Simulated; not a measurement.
Task: ScCuO$_{2}$ in space group R-3m (No. 166; Sc on 3b, Cu on 3a, O on 6c) is relaxed with the unnamed program at the r²SCAN level (PAW). What lattice parameters of the conventional cell result?

Result: a = 3.216 Å, c = 17.032 Å.

Task: Give the free coordinates with the occupied sites.

Result: In one choice of origin and axes:

| atom | site | symmetry | x | y | z |
|---|---|---|---|---|---|
| Sc | 3b | -3m | 0.0000 | 0.0000 | 0.5000 |
| Cu | 3a | -3m | 0.0000 | 0.0000 | 0.0000 |
| O | 6c | 3m | 0.0000 | 0.0000 | 0.1070 |

Task: Is it a metal or does it have a gap at this level?

Result: A gap of 2.47 eV, direct.

Measured, for comparison: gap (eV) 3.93 [optical gap; temperature not stated; as given in Xiaoming Wang, Weiwei Meng, Yanfa Yan, Journal of Applied Physics (2017), arXiv:1706.03877] against 2.47; HSE06 3.64. The calculation is for a static lattice.

The workflow started from a Materials Project entry (that database holds measured and hypothetical structures alike); the Crystallography Open Database files this formula in space group No. 166, but the cells were not matched. Whether it is the stable phase at ambient conditions was not checked. The r²SCAN relaxation kept the symmetry of its start; its stability against distortions is not shown here. No spin polarisation was allowed. No Hubbard U is applied.

Potentials: the later of the program's two PAW sets.
